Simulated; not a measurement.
Band gap of chalcopyrite CdSiAs2 (structure not from a measured cell): levels of theory against measurement

Reference value: 1.55 eV (measured, temperature not stated, not corrected to a static lattice, direct, sources range from 1.55 to 1.60; as tabulated in Rashkeev et al. (1999), arXiv:cond-mat/9809378).

**Question.** Which of these levels comes closest to the reference?
A. PBEsol+SOC
B. HSE06+SOC
C. r²SCAN+SOC
D. PBE+SOC

**Answer.** B, HSE06+SOC

```tsv
level (code)	value (eV)	difference (eV)
PBE+SOC	0.63 (direct)	-0.92
PBEsol+SOC	0.56 (direct)	-0.99
r²SCAN+SOC	1.11	-0.44
HSE06+SOC	1.44	-0.11
```

Closest of these to the reference: HSE06+SOC (-0.11 eV). PBEsol+SOC (-0.99 eV) misses by most. Of these only HSE06+SOC lands within 0.3 eV.

Semilocal Kohn–Sham gaps run low as a rule, and all computed values are for a static lattice, while measured ones hold electron–phonon shifts unless said otherwise.  Values are at the PBEsol cell. Cutoffs and k meshes differ between the levels. The program's density-functional and Hartree–Fock values are scalar-relativistic unless marked +SOC, with PAW data made under PBE.

Differences are worked out from the printed values.
